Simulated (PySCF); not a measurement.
Working out the ionisation energy of B

B [He] 2s2 2p1 (2P) → B⁺ [He] 2s2 (1S). Calculation: PySCF 2.14, in dyall-v3z with one added diffuse shell each of s, p, d type (15s9p3d1f, 64 functions); scalar relativity by spin-free X2C-1e. Frozen: 1s2; the 13 highest virtual orbitals dropped. Energies in hartree (1 hartree = 27.21139 eV):

```
            part   B (lower)  B⁺ (upper)
             UHF  -24.539832  -24.244394
CCSD correlation   -0.065836   -0.060999
             (T)   -0.001367    0.000000
```

Task: What does Hartree-Fock give?

Result: (-24.244394) − (-24.539832) = 0.295438 hartree = 8.039 eV.

Task: What do CCSD and CCSD(T) give?

Result: The CCSD correlation energies differ by 0.004837 hartree = 0.132 eV and the triples by 0.001367 hartree = 0.037 eV, so CCSD gives 8.171 eV and CCSD(T) 8.208 eV.

Measured between the centres of the two terms (NIST): 8.297 eV, so CCSD(T) (valence) is off by -0.089 eV.

What remains against the reference includes basis incompleteness, the frozen core and higher excitations.

Timing: of two of the runs behind this (PySCF), the shorter took 0.68 s of wall time and the longer 2.7 s, on one thread of Arm Neoverse N1. The hosts were shared with other jobs. Work shared with other runs, such as the integrals, isn't counted.
